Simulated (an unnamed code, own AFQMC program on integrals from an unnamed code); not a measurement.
# BNH (doublet): AFQMC on the coupled-cluster ladder at scale of all distances = 1.753, 6-31G

How near does AFQMC come to the top of the ladder for BNH (doublet)?

Program: unnamed code, Gaussian basis, and an in-house AFQMC program on its integrals; all values are calculated. Level of theory: 6-31G, frozen cores. These are calculated values, not measurements.

The runs, in order: Full CI; PBE (unrestricted); r2SCAN (unrestricted); PBE0 (unrestricted); B3LYP (unrestricted); wB97M-V (unrestricted); B2PLYP (unrestricted); CCSD(T) on UHF; Full CI in the symmetry of the determinant; CCSDT(Q) on UHF; CCSDTQ on UHF; Phaseless AFQMC, CISD trial on UHF; Free-projection AFQMC, CID trial on UHF; Phaseless AFQMC, CISD trial on UHF; CCSD(T) on ROHF; Full CI in the symmetry of the determinant; Full CI; Full CI (quartet); CCSDT(Q) on ROHF; CCSDTQ on ROHF; Phaseless AFQMC, CISD trial on ROHF; Free-projection AFQMC, CID trial on ROHF; Phaseless AFQMC, CISD trial on ROHF.

7 further runs of the same task are left out: 7 that didn't finish.

**1. The system**

The geometry derives from a PBE0/def2-TZVP stationary point (not a proven minimum). All distances are scaled together.

3 atoms, charge 0, spin multiplicity 2.

Atoms are counted from 1 here; the program's logs count them from 0.

No contacts short enough for the rule that draws bonds.

**2. Full CI**

Input file in.yaml:

```yaml
crystal:
  periodic: [false, false, false]
  atoms:
    - {symbol: B, position_ang: [0.000000, 0.000000, 0.076998]}
    - {symbol: N, position_ang: [0.000000, 0.000000, -2.211828]}
    - {symbol: H, position_ang: [0.000000, 0.000000, 2.134830]}
basis:
  gaussian: {orbitals: 6-31G}
magnetization: {spin_polarized: false, initial_magnetization: 1}
correlation: {method: fci, electrons: outside_noble_gas}
```

The run is started by

```
$ dft run in.yaml --threads 1 --pin off --events-out ev --progress --plain --max-ram 16896MiB --backend cuda --devices 0, --max-vram 18GiB
```

Standard output, shortened:

```text
Functional definition: HF
  name "HF"
  cite "Fock, Z. Phys. 61, 126 (1930) doi:10.1007/BF01340294"
  parent pbe
[...]
451 factors; integrals over basis functions are off by at most 7.9e-8 eV
[...]
mean field -2157.59258010 eV, -79.2900648501 hartree, gradient 2.0e-6 eV, S^2 0.750000; 13 other end points of the search recorded, 0 dependent functions left out
[...]
determinant -2157.59258010 eV, -79.2900648501 hartree, with singles and doubles -2162.31449905 eV, -79.4635921706 hartree
determinant -2156.43099212 eV, -79.2473772789 hartree, with singles and doubles -2161.13070748 eV, -79.4200886328 hartree
determinant -2156.30470733 eV, -79.2427363984 hartree, with singles and doubles -2161.07231986 eV, -79.4179429274 hartree
unrestricted determinant -2159.32226601 eV, -79.3536296347 hartree, S^2 2.0936
2 core orbitals not correlated: weight in the atoms' cores, before any rotation towards them, 1.000 or more for the frozen orbitals, at most 0.000 for the correlated occupied ones
reference -2157.59258010 eV, -79.2900648501 hartree; 5, 4 occupied and 13, 14 virtual orbitals, 451 factors
state -2163.57509141 eV, -79.5099180855 hartree
Total energy: -2163.57509141 eV, -79.5099180855 hartree
```

Wall time 34 s (1 × NVIDIA H100 80GB HBM3 with 1 thread of AMD EPYC 7R13 (Zen 3), shared host); peak host memory 1.5 GiB.

From the report: 6,554,240 determinants, symmetry B1.

**3. PBE (unrestricted)**

Changes to in.yaml since step 2:

```diff
@@ -8,3 +8,4 @@
   gaussian: {orbitals: 6-31G}
-magnetization: {spin_polarized: false, initial_magnetization: 1}
-correlation: {method: fci, electrons: outside_noble_gas}
+magnetization: {spin_polarized: true, initial_magnetization: 1}
+hamiltonian: {xc: {name: PBE}}
+output: {orbitals: {seedname: orbitals}}
```

The run is started by

```
$ dft run in.yaml --threads 1 --pin off --events-out ev --progress --plain --max-ram 5632MiB --backend cpu
```

Standard output, shortened:

```text
Functional definition: PBE
  name "PBE"
  cite "Perdew, Burke & Ernzerhof, Phys. Rev. Lett. 77, 3865 (1996) doi:10.1103/PhysRevLett.77.3865"
  parent pbe
[...]
290 factors; integrals over basis functions are off by at most 2.0e-4 eV
[...]
mean field -2168.10622484 eV, -79.6764341677 hartree, gradient 9.0e-6 eV, S^2 1.687165; 14 other end points of the search recorded, 0 dependent functions left out
reference -2168.10624816 eV, -79.6764350247 hartree; 7, 6 occupied and 13, 14 virtual orbitals, 290 factors
Total energy: -2168.10624816 eV, -79.6764350247 hartree
```

Wall time 2.1 s (1 thread of AMD EPYC 7R13 (Zen 3), shared host); peak memory 1.5 GiB.

From the report: ⟨S²⟩ of the determinant 1.687 (pure doublet: 0.75). The determinant is far from a pure spin state, so its energy mixes those of several spin states (harmless only where they are near-degenerate, as at dissociation).

**4. r2SCAN (unrestricted)**

Changes to in.yaml since step 3:

```diff
@@ -9,3 +9,2 @@
 magnetization: {spin_polarized: true, initial_magnetization: 1}
-hamiltonian: {xc: {name: PBE}}
-output: {orbitals: {seedname: orbitals}}
+hamiltonian: {xc: {name: r2SCAN}}
```

Same command.

Standard output, shortened:

```text
Functional definition: r2SCAN
  name "r2SCAN"
  cite "Furness, Kaplan, Ning, Perdew & Sun, J. Phys. Chem. Lett. 11, 8208 (2020) doi:10.1021/acs.jpclett.0c02405"
  cite "Furness, Kaplan, Ning, Perdew & Sun, J. Phys. Chem. Lett. 11, 9248 (2020) doi:10.1021/acs.jpclett.0c03077"
  parent r2scan
[...]
290 factors; integrals over basis functions are off by at most 2.0e-4 eV
[...]
mean field -2169.82151065 eV, -79.7394697587 hartree, gradient 6.7e-6 eV, S^2 2.195932; 14 other end points of the search recorded, 0 dependent functions left out
reference -2169.82151683 eV, -79.7394699856 hartree; 7, 6 occupied and 13, 14 virtual orbitals, 290 factors
Total energy: -2169.82151683 eV, -79.7394699856 hartree
```

It took 3.4 s on 1 thread of AMD EPYC 7R13 (Zen 3), shared host; peak memory 1.5 GiB.

From the report: ⟨S²⟩ of the determinant 2.196 (pure doublet: 0.75). The determinant is far from a pure spin state, so its energy mixes those of several spin states (harmless only where they are near-degenerate, as at dissociation).

**5. PBE0 (unrestricted)**

Changes to in.yaml since step 4:

```diff
@@ -9,2 +9,3 @@
 magnetization: {spin_polarized: true, initial_magnetization: 1}
-hamiltonian: {xc: {name: r2SCAN}}
+hamiltonian: {xc: {name: PBE0}}
+output: {orbitals: {seedname: orbitals}}
```

Launched as before.

Standard output, shortened:

```text
Functional definition: PBE0
  name "PBE0"
  cite "Adamo & Barone, J. Chem. Phys. 110, 6158 (1999) doi:10.1063/1.478522"
  cite "Perdew, Burke & Ernzerhof, Phys. Rev. Lett. 77, 3865 (1996) doi:10.1103/PhysRevLett.77.3865"
  parent pbe
[...]
290 factors; integrals over basis functions are off by at most 2.0e-4 eV
[...]
mean field -2168.07330200 eV, -79.6752242757 hartree, gradient 1.2e-5 eV, S^2 2.268635; 6 other end points of the search recorded, 0 dependent functions left out
reference -2168.07331966 eV, -79.6752249247 hartree; 7, 6 occupied and 13, 14 virtual orbitals, 290 factors
Total energy: -2168.07331966 eV, -79.6752249247 hartree
```

It took 1.6 s on 1 thread of AMD EPYC 7R13 (Zen 3), shared host; peak memory 1.5 GiB.

From the report: ⟨S²⟩ of the determinant 2.269 (pure doublet: 0.75). The determinant is far from a pure spin state, so its energy mixes those of several spin states (harmless only where they are near-degenerate, as at dissociation).

**6. B3LYP (unrestricted)**

Changes to in.yaml since step 5:

```diff
@@ -9,3 +9,2 @@
 magnetization: {spin_polarized: true, initial_magnetization: 1}
-hamiltonian: {xc: {name: PBE0}}
-output: {orbitals: {seedname: orbitals}}
+hamiltonian: {xc: {name: B3LYP}}
```

Launched as before.

Standard output, shortened:

```text
Functional definition: B3LYP
  name "B3LYP"
  cite "Stephens, Devlin, Chabalowski & Frisch, J. Phys. Chem. 98, 11623 (1994) doi:10.1021/j100096a001"
  cite "Becke, Phys. Rev. A 38, 3098 (1988) doi:10.1103/PhysRevA.38.3098"
  cite "Lee, Yang & Parr, Phys. Rev. B 37, 785 (1988) doi:10.1103/PhysRevB.37.785"
  cite "Vosko, Wilk & Nusair, Can. J. Phys. 58, 1200 (1980) doi:10.1139/p80-159"
[...]
290 factors; integrals over basis functions are off by at most 2.0e-4 eV
[...]
mean field -2171.06325879 eV, -79.7851031611 hartree, gradient 6.7e-6 eV, S^2 2.107548; 6 other end points of the search recorded, 0 dependent functions left out
reference -2171.06343987 eV, -79.7851098156 hartree; 7, 6 occupied and 13, 14 virtual orbitals, 290 factors
Total energy: -2171.06343987 eV, -79.7851098156 hartree
```

Run time: 1.4 s. Hardware: 1 thread of AMD EPYC 7R13 (Zen 3), shared host; peak memory 1.5 GiB.

From the report: ⟨S²⟩ of the determinant 2.108 (pure doublet: 0.75). The determinant is far from a pure spin state, so its energy mixes those of several spin states (harmless only where they are near-degenerate, as at dissociation).

**7. wB97M-V (unrestricted)**

Changes to in.yaml since step 6:

```diff
@@ -9,2 +9,3 @@
 magnetization: {spin_polarized: true, initial_magnetization: 1}
-hamiltonian: {xc: {name: B3LYP}}
+hamiltonian: {xc: {name: wB97M-V}}
+output: {orbitals: {seedname: orbitals}}
```

The command is unchanged.

Standard output, shortened:

```text
Functional definition: wB97M-V
  name "wB97M-V"
  cite "Mardirossian & Head-Gordon, J. Chem. Phys. 144, 214110 (2016) doi:10.1063/1.4952647"
  cite "Becke, J. Chem. Phys. 107, 8554 (1997) doi:10.1063/1.475007"
  cite "Vydrov & Van Voorhis, J. Chem. Phys. 133, 244103 (2010) doi:10.1063/1.3521275"
  # Of w^i u^j: cxij and so on, Table III.
[...]
  gx(w, u) = 1 - cx + cx01*u + cx10*w
[...]
290 factors; integrals over basis functions are off by at most 2.0e-4 eV
91 factors; integrals over basis functions are off by at most 1.4e-5 eV
[...]
mean field -2169.69490233 eV, -79.7348169886 hartree, gradient 3.5e-6 eV, S^2 2.302722; 2 other end points of the search recorded, 0 dependent functions left out
reference -2169.69492473 eV, -79.7348178116 hartree; 7, 6 occupied and 13, 14 virtual orbitals, 290 factors
Total energy: -2169.69492473 eV, -79.7348178116 hartree
```

Wall time 2.1 s (1 thread of AMD EPYC 7R13 (Zen 3), shared host); peak memory 1.5 GiB.

From the report: ⟨S²⟩ of the determinant 2.303 (pure doublet: 0.75). The determinant is far from a pure spin state, so its energy mixes those of several spin states (harmless only where they are near-degenerate, as at dissociation).

**8. B2PLYP (unrestricted)**

Changes to in.yaml since step 7:

```diff
@@ -9,3 +9,3 @@
 magnetization: {spin_polarized: true, initial_magnetization: 1}
-hamiltonian: {xc: {name: wB97M-V}}
-output: {orbitals: {seedname: orbitals}}
+hamiltonian: {xc: {name: B2PLYP}}
+correlation: {electrons: outside_noble_gas}
```

The command is unchanged.

Standard output, shortened:

```text
Functional definition: B2PLYP
  name "B2PLYP"
  cite "Grimme, J. Chem. Phys. 124, 034108 (2006) doi:10.1063/1.2148954"
  cite "Becke, Phys. Rev. A 38, 3098 (1988) doi:10.1103/PhysRevA.38.3098"
  cite "Lee, Yang & Parr, Phys. Rev. B 37, 785 (1988) doi:10.1103/PhysRevB.37.785"
[...]
290 factors; integrals over basis functions are off by at most 2.0e-4 eV
[...]
mean field -2167.36030519 eV, -79.6490221260 hartree, gradient 6.8e-6 eV, S^2 2.558038; 3 other end points of the search recorded, 0 dependent functions left out
2 core orbitals not correlated: weight in the atoms' cores, before any rotation towards them, 1.000 or more for the frozen orbitals, at most 0.000 for the correlated occupied ones
reference -2167.36041895 eV, -79.6490263067 hartree; 5, 4 occupied and 13, 14 virtual orbitals, 290 factors
second order -2.30060238 eV of doubles, -0.00000000 eV of singles
Total energy: -2167.98158159 eV, -79.6718536128 hartree
```

Run time: 0.6 s. Hardware: 1 thread of AMD EPYC 7R13 (Zen 3), shared host; peak memory 1.5 GiB.

From the report: ⟨S²⟩ of the determinant 2.558 (pure doublet: 0.75). The determinant is far from a pure spin state, so its energy mixes those of several spin states (harmless only where they are near-degenerate, as at dissociation).

**9. CCSD(T) on UHF**

Changes to in.yaml since step 8:

```diff
@@ -9,3 +9,2 @@
 magnetization: {spin_polarized: true, initial_magnetization: 1}
-hamiltonian: {xc: {name: B2PLYP}}
-correlation: {electrons: outside_noble_gas}
+correlation: {method: ccsd_t, electrons: outside_noble_gas, hamiltonian_folder: ham}
```

The run is started by

```
$ dft run in.yaml --threads 1 --pin off --events-out ev --progress --plain --max-ram 16896MiB --backend cuda --devices 0, --max-vram 18GiB
```

Standard output, shortened:

```text
Functional definition: HF
  name "HF"
  cite "Fock, Z. Phys. 61, 126 (1930) doi:10.1007/BF01340294"
  parent pbe
[...]
290 factors; integrals over basis functions are off by at most 2.0e-4 eV
[...]
mean field -2160.74075118 eV, -79.4057580031 hartree, gradient 1.8e-6 eV, S^2 2.772532; 19 other end points of the search recorded, 0 dependent functions left out
determinant -2160.74075118 eV, -79.4057580031 hartree, with singles and doubles -2163.15022749 eV, -79.4943046244 hartree
[...]
second order -2.12278806 eV of doubles, -0.00000000 eV of singles
cycle   1  -3.96136853 eV  change   -3.4e-6 eV  update   2.6e-6
[...]
cycle   6  -3.96139388 eV  change   -2.5e-6 eV  update   6.7e-7
perturbative correction -0.25256974 eV, -0.0092817669 hartree
WARN: in the space of 9 natural orbitals, full CI finds another state of this spin 0.502 eV below this run's state, or below the method's energy where it doesn't find this run's state
WARN: the results are in doubt because among natural orbitals full CI differs from the method by +0.850 eV
Total energy: -2163.53617508 eV, -79.5084879368 hartree
In doubt: among natural orbitals full CI differs from the method by +0.850 eV
```

Run time: 35 s. Hardware: 1 × NVIDIA H100 80GB HBM3 with 1 thread of AMD EPYC 7R13 (Zen 3), shared host; peak host memory 1.5 GiB.

From the report: ⟨S²⟩ of the determinant 2.094 (pure doublet: 0.75); correlation -4.2140 eV; T1 0.060; largest double amplitude 0.25. The determinant is far from a pure spin state, so its energy mixes those of several spin states (harmless only where they are near-degenerate, as at dissociation). Mind the lines of doubt at the end of the log.

This run also writes the integrals to the folder ham.

**10. Full CI in the symmetry of the determinant**

Input file in.yaml:

```yaml
crystal:
  periodic: [false, false, false]
  atoms:
    - {symbol: B, position_ang: [0.000000, 0.000000, 0.076998]}
    - {symbol: N, position_ang: [0.000000, 0.000000, -2.211828]}
    - {symbol: H, position_ang: [0.000000, 0.000000, 2.134830]}
basis:
  gaussian: {orbitals: 6-31G, occupation: {up: {"A1": 5, "B1": 1, "B2": 1}, down: {"A1": 6}}}
magnetization: {spin_polarized: false, initial_magnetization: 1}
correlation: {method: fci, electrons: outside_noble_gas}
```

Launched as before.

Standard output:

```text
Functional definition: HF
  name "HF"
  cite "Fock, Z. Phys. 61, 126 (1930) doi:10.1007/BF01340294"
  parent pbe
  exchange = exact_x
  correlation = 0
451 factors; integrals over basis functions are off by at most 7.9e-8 eV
Error: restricted open-shell determinants cannot hold 5 alpha and 6 beta electrons in irrep 0 (counted from 0)
```

Run time: 1.8 s. Hardware: 1 × NVIDIA H100 80GB HBM3 with 1 thread of AMD EPYC 7R13 (Zen 3), shared host; peak host memory 1.5 GiB.

The run was refused; it gives no energy for the table.

**11. CCSDT(Q) on UHF**

Input file in.yaml:

```yaml
crystal:
  periodic: [false, false, false]
  atoms:
    - {symbol: B, position_ang: [0.000000, 0.000000, 0.076998]}
    - {symbol: N, position_ang: [0.000000, 0.000000, -2.211828]}
    - {symbol: H, position_ang: [0.000000, 0.000000, 2.134830]}
basis:
  gaussian: {orbitals: 6-31G}
magnetization: {spin_polarized: true, initial_magnetization: 1}
correlation: {method: ccsdt_q, electrons: outside_noble_gas}
```

Launched as before.

Standard output, shortened:

```text
Functional definition: HF
  name "HF"
  cite "Fock, Z. Phys. 61, 126 (1930) doi:10.1007/BF01340294"
  parent pbe
[...]
451 factors; integrals over basis functions are off by at most 7.9e-8 eV
[...]
mean field -2160.74079507 eV, -79.4057596162 hartree, gradient 1.8e-6 eV, S^2 2.772532; 19 other end points of the search recorded, 0 dependent functions left out
determinant -2160.74079507 eV, -79.4057596162 hartree, with singles and doubles -2163.15025433 eV, -79.4943056106 hartree
[...]
second order -2.12278128 eV of doubles, -0.00000000 eV of singles
cycle   1  -2.70124070 eV  change   -5.8e-1 eV  update   1.0e-1
[...]
cycle  21  -4.78684279 eV  change   -6.5e-8 eV  update   2.1e-8
perturbative correction 0.01406122 eV, 0.0005167403 hartree
WARN: in the space of 9 natural orbitals, full CI finds another state of this spin 0.520 eV below this run's state, or below the method's energy where it doesn't find this run's state
WARN: the results are in doubt because among natural orbitals full CI differs from the method by +1.177 eV
Total energy: -2164.09504758 eV, -79.5290261223 hartree
In doubt: among natural orbitals full CI differs from the method by +1.177 eV
```

Wall time 44 s (1 × NVIDIA H100 80GB HBM3 with 1 thread of AMD EPYC 7R13 (Zen 3), shared host); peak host memory 1.5 GiB.

From the report: ⟨S²⟩ of the determinant 2.094 (pure doublet: 0.75); correlation -4.7728 eV; T1 0.079; largest double amplitude 0.95. The determinant is far from a pure spin state, so its energy mixes those of several spin states (harmless only where they are near-degenerate, as at dissociation). Mind the lines of doubt at the end of the log.

**12. CCSDTQ on UHF**

Changes to in.yaml since step 11:

```diff
@@ -9,2 +9,2 @@
 magnetization: {spin_polarized: true, initial_magnetization: 1}
-correlation: {method: ccsdt_q, electrons: outside_noble_gas}
+correlation: {method: ccsdtq, electrons: outside_noble_gas}
```

Same command.

Standard output, shortened:

```text
Functional definition: HF
  name "HF"
  cite "Fock, Z. Phys. 61, 126 (1930) doi:10.1007/BF01340294"
  parent pbe
[...]
451 factors; integrals over basis functions are off by at most 7.9e-8 eV
[...]
mean field -2160.74079507 eV, -79.4057596162 hartree, gradient 1.8e-6 eV, S^2 2.772532; 19 other end points of the search recorded, 0 dependent functions left out
determinant -2160.74079507 eV, -79.4057596162 hartree, with singles and doubles -2163.15025433 eV, -79.4943056106 hartree
[...]
second order -2.12278128 eV of doubles, -0.00000000 eV of singles
cycle   1  -2.70124201 eV  change   -5.8e-1 eV  update   1.0e-1
[...]
cycle  72  -4.68584148 eV  change    1.5e-8 eV  update   2.1e-8
WARN: in the space of 9 natural orbitals, full CI finds another state of this spin 0.527 eV below this run's state, or below the method's energy where it doesn't find this run's state
WARN: the results are in doubt because among natural orbitals full CI differs from the method by +1.128 eV
Total energy: -2164.00810749 eV, -79.5258311330 hartree
In doubt: among natural orbitals full CI differs from the method by +1.128 eV
```

Run time: 94 s. Hardware: 1 × NVIDIA H100 80GB HBM3 with 1 thread of AMD EPYC 7R13 (Zen 3), shared host; peak host memory 1.5 GiB.

From the report: ⟨S²⟩ of the determinant 2.094 (pure doublet: 0.75); correlation -4.6858 eV; T1 0.073; largest double amplitude 0.76. The determinant is far from a pure spin state, so its energy mixes those of several spin states (harmless only where they are near-degenerate, as at dissociation). The program marks this result as in doubt; its last lines say why.

**13. Phaseless AFQMC, CISD trial on UHF**

It reads the integrals that the CCSD(T) run on this determinant wrote.

The run is started by

```
$ afqmc ham --method phaseless --trial cisd --walkers 4000 --populations 20 --least-time 60 --time-step 0.005 --steps-per-block 50 --equilibration-blocks 40 --max-blocks 4000 --target-error 0.00036 --factor-cut 1e-05 --start spin_pure --seed 2839 --release-times 0.24,0.51,0.99,1.62,2.4 --release-step 0.03 --release-every 3 --taylor-order 6
```

Standard output:

```text
orbitals 18  electrons 5 4  factors 100 of 290
reference energy -79.35362763 Eh
CCSD correlation -0.14557924 Eh in 26 cycles, weight of the determinant in the CISD state 0.6546
energy of the start -79.508035 Eh
 block  time / (1/Eh)  mean weight  energy / Eh
     1     0.250  0.9996  -79.497273
     2     0.500  0.9997  -79.491986
     3     0.750  1.0000  -79.489261
     4     1.000  0.9999  -79.487819
     5     1.250  1.0000  -79.486328
     6     1.500  0.9996  -79.485461
     7     1.750  0.9999  -79.485172
     8     2.000  0.9999  -79.484943
     9     2.250  1.0000  -79.484490
    10     2.500  1.0000  -79.484186
    11     2.750  0.9999  -79.484735
    13     3.250  1.0001  -79.482222
    15     3.750  1.0000  -79.483927
    17     4.250  1.0000  -79.483521
    19     4.750  1.0000  -79.484350
    21     5.250  1.0001  -79.484142
    23     5.750  0.9999  -79.484448
    25     6.250  1.0002  -79.484420
    27     6.750  1.0000  -79.483601
    29     7.250  0.9999  -79.484400
    31     7.750  0.9999  -79.484799
    33     8.250  1.0003  -79.485146
    35     8.750  1.0000  -79.485126
    37     9.250  0.9998  -79.483845
    39     9.750  1.0003  -79.484218
    41    10.250  0.9997  -79.484576
    43    10.750  1.0002  -79.484751
    45    11.250  1.0003  -79.485647
    47    11.750  1.0000  -79.484867
    49    12.250  0.9999  -79.485446
    51    12.750  1.0006  -79.484912
    53    13.250  0.9999  -79.484751
    55    13.750  0.9997  -79.484954
    57    14.250  1.0000  -79.484212
    59    14.750  1.0001  -79.484797
    61    15.250  0.9996  -79.485288
    63    15.750  1.0004  -79.483780
    65    16.250  0.9998  -79.482900
    67    16.750  1.0001  -79.483163
    69    17.250  1.0002  -79.483153
    71    17.750  1.0003  -79.484613
    73    18.250  1.0000  -79.484768
    75    18.750  0.9995  -79.485300
    77    19.250  1.0004  -79.484079
    79    19.750  1.0000  -79.484167
    81    20.250  1.0001  -79.483439
    83    20.750  1.0003  -79.483241
    85    21.250  1.0002  -79.483942
    87    21.750  0.9997  -79.484093
    89    22.250  1.0003  -79.483703
error from the spread of 20 populations
released: time / (1/Eh)  energy / Eh  error  mean overlap
  0.24  -79.484339  0.000186  0.9996
  0.51  -79.484624  0.000239  0.9997
  0.99  -79.486370  0.001603  0.9963
  1.62  -79.484756  0.000514  0.9997
  2.40  -79.505418  0.020712  0.9995
energy -79.484361 +/- 0.000155 Eh
```

Energy -2162.8796 ± 0.0042 eV. Caveats: constraint bias not in the error; large difference; lower state.

[end of part 1 of 2]
